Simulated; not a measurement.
According to plane-wave PAW r²SCAN, RuO2 in the rutile structure (P4_2/mnm) relaxes to a = 4.481 Å, c = 3.109 Å. Ru has 6 nearest neighbours from 1.94 Å (octahedral); O has 3 nearest neighbours from 1.94 Å (trigonal planar). Against the elements it lies at -1150 meV/atom, with no fitted shifts.

Electronic character: metallic (no gap).

Measured, for comparison: a (Å) 4.497 [room temperature; as given in Zenji Hiroi, Progress in Solid State Chemistry (2015), arXiv:1503.02262] against 4.481; c (Å) 3.105 [room temperature; as given in Zenji Hiroi, Progress in Solid State Chemistry (2015), arXiv:1503.02262] against 3.109; ΔH_f (eV/atom) -1.05 [room temperature; 298 K; as given in arXiv:1811.08952] against -1.15. The calculation is for a static lattice.

The cell was relaxed with r²SCAN under the symmetry of its start. The run is not spin-polarised. The references are the lowest solids computed at this level, not always the standard phases (solids in place of the gases). Scalar-relativistic: spin–orbit coupling is off unless named, which matters more the heavier the elements.

Potentials: the earlier of the program's two PAW sets. The files were generated under PBE; for other functionals the program regenerates the frozen cores, and for LDA and PBEsol the local potential too.
